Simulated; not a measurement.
SnS2 (CdI2 type, P-3m1), r²SCAN+D4 in a plane-wave PAW code, all energies at zero smearing, with the estimated change up to a 700 eV cutoff added, with one set of potentials and settings (totals compare only within such a set). Cell of 3 atoms (1 Sn, 2 S): -7852.121 eV.

```
element             reference phase  E (eV/atom)
-------  --------------------------  -----------
Sn       Fd-3m, 2 atoms in the cell   -6038.7502
S        P2/c, 32 atoms in the cell    -905.9104
```

Formation energy per atom, worked out: (-7852.121 − 1×(-6038.7502) − 2×(-905.9104))/3 = -0.517 eV/atom (-50 kJ per mol of atoms), at 0 K, without zero-point energy or fitted corrections.

Measured, for comparison: ΔH_f (eV/atom) -0.53 [room temperature; 298 K; as given in Yubo Zhang, Daniil A. Kitchaev, Julia Yang et al., npj Computational Materials (2018), doi:10.1038/s41524-018-0065-z] against -0.52. The calculation is for a static lattice.

The cell was relaxed with r²SCAN+D4 under the symmetry of its start; of distortions, only those at the zone centre were tested. The references are the lowest solids computed at this level, not always the standard phases. Scalar-relativistic: spin–orbit coupling is off unless named, which matters more the heavier the elements.

Potentials: the later of the program's two PAW sets.
